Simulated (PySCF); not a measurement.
# CH2=CHCH2F (C3H5F): NMR shifts and spin-spin couplings

What NMR shifts and spin-spin couplings should CH2=CHCH2F (C3H5F) (`C=CCF`) show?

The runs use PySCF 2.14.0, with density-fitted response routines of our own; the level of theory stands in each step. All values are computed, except where a source is named. Atoms count from 0, in the outputs and in this text.

**What was measured.**

G. Saielli, R. Bini, A. Bagno, Computational 19F NMR. 2. Organic compounds, RSC Adv. 2014, ESI (exp. from Berger-Braun-Kalinowski 1994 and Everett 1995) reports: 19F shift of F3 against CFCl3 (phase not stated) -216.7 ppm.

The results are compared with them further down.

## 1. Starting geometry

9 atoms, charge 0, multiplicity 1; geometry from: GFN2-xTB.

Bonds of the start (Å): C0–C1 1.32, C1–C2 1.50, C2–F3 1.37, C0–H4 1.08, C0–H5 1.08, C1–H6 1.08, C2–H7 1.10, C2–H8 1.10.

## 2. NMR shieldings: PBE0/pcSseg-1

Job settings and geometry (Å):

```
{"job": {"kind": "nmr", "xc": "PBE0", "basis": "pcSseg-1"}, "charge": 0, "multiplicity": 1}
C      1.299101     0.332216     0.342829
C      0.342212    -0.069448    -0.470843
C     -1.095838    -0.221903    -0.088237
F     -1.327162     0.111719     1.221506
H      1.093610     0.584267     1.369447
H      2.319528     0.424559     0.015109
H      0.539630    -0.325051    -1.502826
H     -1.732539     0.431376    -0.698793
H     -1.424980    -1.261742    -0.213372
```

With the program's defaults for keys left out, this is: GIAO PBE0/pcSseg-1 NMR shielding, non-relativistic, gas phase.

The program printed:

```text
coarse grid: 7448 points
cycle   1  E = -216.7966133245  dE =  3.476e-01  |g| = 4.822e-01  |ddm| = 2.475e+00
cycle   2  E = -216.7681847239  dE =  2.843e-02  |g| = 6.546e-01  |ddm| = 7.832e-01
cycle   3  E = -216.8396607688  dE = -7.148e-02  |g| = 7.036e-02  |ddm| = 4.650e-01
cycle   4  E = -216.8405885199  dE = -9.278e-04  |g| = 3.053e-02  |ddm| = 6.874e-02
cycle   5  E = -216.8408062349  dE = -2.177e-04  |g| = 8.264e-03  |ddm| = 2.548e-02
cycle   6  E = -216.8408207696  dE = -1.453e-05  |g| = 2.437e-03  |ddm| = 6.974e-03
cycle   7  E = -216.8408221380  dE = -1.368e-06  |g| = 2.119e-04  |ddm| = 1.912e-03
final grid: 72088 points
cycle   8  E = -216.8722953488  dE = -2.430e-05  |g| = 6.182e-03  |ddm| = 1.593e-02
cycle   9  E = -216.8722926632  dE =  2.686e-06  |g| = 7.515e-03  |ddm| = 9.430e-03
cycle  10  E = -216.8723043656  dE = -1.170e-05  |g| = 1.004e-03  |ddm| = 5.001e-03
cycle  11  E = -216.8723045346  dE = -1.690e-07  |g| = 2.059e-04  |ddm| = 7.975e-04
cycle  12  E = -216.8723045422  dE = -7.583e-09  |g| = 9.523e-05  |ddm| = 1.977e-04
cycle  13  E = -216.8723045443  dE = -2.151e-09  |g| = 1.431e-05  |ddm| = 7.577e-05
cycle  14  E = -216.8723045444  dE = -4.059e-11  |g| = 2.084e-06  |ddm| = 1.223e-05
converged SCF energy = -216.8723045444

GIAO shielding tensors (ppm)
atom      isotropic    diamagn.    paramagn.     s11        s22        s33       span
  0 C       67.593     253.531    -185.937    -48.664     70.015    181.429    230.094
  1 C       44.989     258.786    -213.797    -72.889     59.641    148.215    221.104
  2 C      100.243     240.477    -140.234     72.400     79.874    148.455     76.055
  3 F      432.920     473.431     -40.511    400.364    443.042    455.354     54.990
  4 H       25.830      30.892      -5.062     23.037     24.765     29.688      6.652
  5 H       26.111      29.742      -3.631     23.377     25.721     29.235      5.858
  6 H       25.736      31.443      -5.707     24.630     25.036     27.541      2.912
  7 H       26.407      27.900      -1.493     22.406     26.075     30.741      8.335
  8 H       26.403      27.898      -1.495     22.411     26.067     30.731      8.320
```

Wall time 4.1 s (1 thread, shared host).

The references, computed at this level on geometries of the same kind, shield at (ppm): 1H TMS 31.72, 13C TMS 186.9, 19F CFCl3 170.9. Their shielding less the atom's gives the shift. The references are single molecules in the gas phase, so shifts against H2O, NH3, PH3, H3PO4 or CFCl3 are not on the usual liquid scales and can be off by tens of ppm. Atoms listed in one row are averaged.

```
 atoms                                 environment  σ (ppm)  δ (ppm)  δ scaled to CDCl3  measured
    C1                                   alkene CH     45.0    141.9              136.6         –
    C0                        terminal =CH2 carbon     67.6    119.3              114.6         –
    C2                 allylic sp3 CH2 bonded to F    100.2     86.7               82.7         –
    H6                    hydrogen on an alkene CH    25.74     5.98               5.74         –
    H4          hydrogen on a terminal =CH2 carbon    25.83     5.89               5.66         –
    H5          hydrogen on a terminal =CH2 carbon    26.11     5.61               5.39         –
H7, H8  hydrogen on an allylic sp3 CH2 bonded to F    26.41     5.31               5.11         –
    F3                   fluorine on an sp3 carbon    432.9   -262.0                  –    -216.7
```

The scaled column applies a straight-line fit of computed shieldings to shifts measured in CDCl3, and one for carbons that bear F (root-mean-square error 0.16 ppm for H, 1.9 ppm for C).

Measured values: G. Saielli, R. Bini, A. Bagno, Computational 19F NMR. 2. Organic compounds, RSC Adv. 2014, ESI (exp. from Berger-Braun-Kalinowski 1994 and Everett 1995), against CFCl3.

Charges from the same density, by scheme (e):

```
atoms  Mulliken    IAO  Hirshfeld  ESP fit
   C0     -0.14  -0.32      -0.11    -0.47
   C1     -0.34  -0.16      -0.05    -0.06
   C2      0.22   0.04       0.03     0.13
   F3     -0.34  -0.32      -0.11    -0.23
```

Mayer bond orders: C0–C1 1.99, C1–C2 1.02, C2–F3 0.91.

## 3. J couplings: B3LYP/pcJ-1

The job, as its differences from that of step 2:

```diff
@@ -1,2 +1,2 @@
-{"job": {"kind": "nmr", "xc": "PBE0", "basis": "pcSseg-1"}, "charge": 0, "multiplicity": 1}
+{"job": {"kind": "j", "xc": "B3LYP", "basis": "pcJ-1"}, "charge": 0, "multiplicity": 1}
 C      1.299101     0.332216     0.342829
```

Level: B3LYP/pcJ-1 indirect spin-spin coupling, non-relativistic, gas phase.

The program printed:

```text
coarse grid: 7448 points
cycle   1  E = -217.0617658519  dE =  3.054e-01  |g| = 5.293e-01  |ddm| = 2.276e+00
cycle   2  E = -217.0171274337  dE =  4.464e-02  |g| = 7.607e-01  |ddm| = 8.992e-01
cycle   3  E = -217.1116473233  dE = -9.452e-02  |g| = 8.711e-02  |ddm| = 5.448e-01
cycle   4  E = -217.1129160945  dE = -1.269e-03  |g| = 4.259e-02  |ddm| = 8.541e-02
cycle   5  E = -217.1133303523  dE = -4.143e-04  |g| = 1.136e-02  |ddm| = 3.396e-02
cycle   6  E = -217.1133573068  dE = -2.695e-05  |g| = 3.256e-03  |ddm| = 8.930e-03
cycle   7  E = -217.1133596765  dE = -2.370e-06  |g| = 3.046e-04  |ddm| = 2.426e-03
final grid: 72088 points
cycle   8  E = -217.1492878431  dE = -9.205e-05  |g| = 5.745e-03  |ddm| = 1.174e-02
cycle   9  E = -217.1492832250  dE =  4.618e-06  |g| = 7.859e-03  |ddm| = 8.431e-03
cycle  10  E = -217.1492944285  dE = -1.120e-05  |g| = 8.650e-04  |ddm| = 4.900e-03
cycle  11  E = -217.1492945191  dE = -9.066e-08  |g| = 4.545e-04  |ddm| = 8.879e-04
cycle  12  E = -217.1492945592  dE = -4.005e-08  |g| = 1.304e-04  |ddm| = 3.511e-04
cycle  13  E = -217.1492945634  dE = -4.181e-09  |g| = 1.480e-05  |ddm| = 9.828e-05
cycle  14  E = -217.1492945634  dE = -4.184e-11  |g| = 2.963e-06  |ddm| = 1.073e-05
converged SCF energy = -217.1492945634

Indirect spin-spin couplings (Hz)
  i      j    bonds     total        FC       PSO       DSO        SD
  0 C    1 C    1     85.243    90.895    -9.781     0.149     3.980
  0 C    2 C    2     -2.273    -1.927    -0.296    -0.046    -0.005
  0 C    3 F    3     13.381    15.589    -2.097    -0.032    -0.079
  0 C    4 H    1    166.377   165.016     0.308     0.633     0.421
  0 C    5 H    1    166.025   164.582     0.477     0.561     0.405
  0 C    6 H    2     -1.429     0.331    -1.162    -0.591    -0.007
  0 C    7 H    3      5.144     5.286     0.325    -0.435    -0.031
  0 C    8 H    3      5.116     5.258     0.322    -0.433    -0.031
  1 C    2 C    1     47.874    48.577    -1.770     0.233     0.834
  1 C    3 F    2     12.760    15.021    -3.032    -0.116     0.886
  1 C    4 H    2     -2.950    -0.951    -1.449    -0.500    -0.050
  1 C    5 H    2      0.094     1.905    -1.258    -0.549    -0.004
  1 C    6 H    1    159.508   158.003     0.363     0.798     0.343
  1 C    7 H    2     -3.959    -3.921     0.014    -0.144     0.092
  1 C    8 H    2     -3.944    -3.908     0.017    -0.144     0.092
  2 C    3 F    1   -230.885  -278.408    25.299     0.655    21.569
  2 C    4 H    3      7.883     7.973     0.012    -0.088    -0.014
  2 C    5 H    3     11.226    11.254     0.391    -0.489     0.070
  2 C    6 H    2     13.892    13.995     0.013    -0.152     0.037
  2 C    7 H    1    153.637   152.791    -0.270     0.969     0.146
  2 C    8 H    1    153.736   152.891    -0.270     0.969     0.146
  3 F    4 H    4      1.266     1.912    -1.641     1.043    -0.049
  3 F    5 H    4      3.340     3.906     1.106    -1.522    -0.149
  3 F    6 H    3     24.851    26.676     0.455    -2.207    -0.072
  3 F    7 H    2     52.779    47.146    10.452    -1.347    -3.472
  3 F    8 H    2     52.801    47.166    10.451    -1.347    -3.469
  4 H    5 H    2      0.141    -0.310     3.811    -3.562     0.203
  4 H    6 H    3     18.751    19.038     2.820    -3.381     0.274
  4 H    7 H    4     -3.391    -3.162     1.315    -1.508    -0.036
  4 H    8 H    4     -3.409    -3.180     1.302    -1.496    -0.035
  5 H    6 H    3     12.643    13.166     0.373    -0.842    -0.053
  5 H    7 H    4     -3.195    -3.089     1.613    -1.748     0.029
  5 H    8 H    4     -3.226    -3.119     1.612    -1.747     0.029
  6 H    7 H    3      2.789     2.702     0.590    -0.615     0.111
  6 H    8 H    3      2.741     2.657     0.603    -0.628     0.109
  7 H    8 H    2    -16.236   -16.615     2.357    -2.320     0.343
```

It took 13 s on 1 thread, shared host.

Couplings of 1 Hz or more, nine at most for each number of bonds, with means over like pairs (isotopes 13C, 19F, 1H):

```
 pair  bonds  J (Hz)  Fermi contact (Hz)  dihedral (°)
C2–F3      1  -230.9              -278.4             –
C0–H4      1   166.4               165.0             –
C0–H5      1   166.0               164.6             –
C1–H6      1   159.5               158.0             –
C2–H7      1   153.7               152.8             –
C0–C1      1    85.2                90.9             –
C1–C2      1    47.9                48.6             –
F3–H7      2    52.8                47.2             –
H7–H8      2   -16.2               -16.6             –
C2–H6      2    13.9                14.0             –
C1–F3      2    12.8                15.0             –
C1–H7      2    -4.0                -3.9             –
C1–H4      2    -3.0                -1.0             –
C0–C2      2    -2.3                -1.9             –
C0–H6      2    -1.4                 0.3             –
F3–H6      3    24.9                26.7          -180
H4–H6      3    18.8                19.0          -180
C0–F3      3    13.4                15.6             0
H5–H6      3    12.6                13.2             0
C2–H5      3    11.2                11.3           180
C2–H4      3     7.9                 8.0             0
C0–H7      3     5.1                 5.3           120
H6–H7      3     2.8                 2.7           -60
H4–H7      4    -3.4                -3.2             –
F3–H5      4     3.3                 3.9             –
H5–H7      4    -3.2                -3.1             –
F3–H4      4     1.3                 1.9             –
```

Joined with the shifts from before (PBE0/pcSseg-1, unscaled), the couplings predict the line list below for 400 MHz.

1H NMR δ 5.98 (m, 1H), 5.89 (m, 1H), 5.61 (m, 1H), 5.31 (m, 2H).

## 4. Results

```
                                                              quantity                       value
                                13C shifts against TMS (PBE0/pcSseg-1)      141.9, 119.3, 86.7 ppm
1H shifts against TMS (PBE0/pcSseg-1, means over atoms taken as alike)  5.98, 5.89, 5.61, 5.31 ppm
                              19F shifts against CFCl3 (PBE0/pcSseg-1)                  -262.0 ppm
                              measured, and computed on the same scale     F3 δ -216.7, -262.0 ppm
                           largest coupling of the table (B3LYP/pcJ-1)    1J(C,F) C2–F3, -230.9 Hz
```

C1 (alkene CH) lies farthest downfield among carbon, at 141.9 ppm; the olefinic region. H6 (hydrogen on an alkene CH) lies farthest downfield among hydrogen, at 5.98 ppm; olefinic region. The one measured 19F shift is missed by -45.3 ppm (computed less measured, unscaled). Vibration, temperature and solvent are missing from the calculation, and it holds one conformer, so part of the miss against the measured shifts is not the functional's. In the run at B3LYP/pcJ-1, the largest coupling of the table is C2–F3, -230.9 Hz, of which the Fermi-contact term gives -278.4 Hz. Couplings across rotatable bonds belong to this one conformer; where others are populated, the observed values are averages.
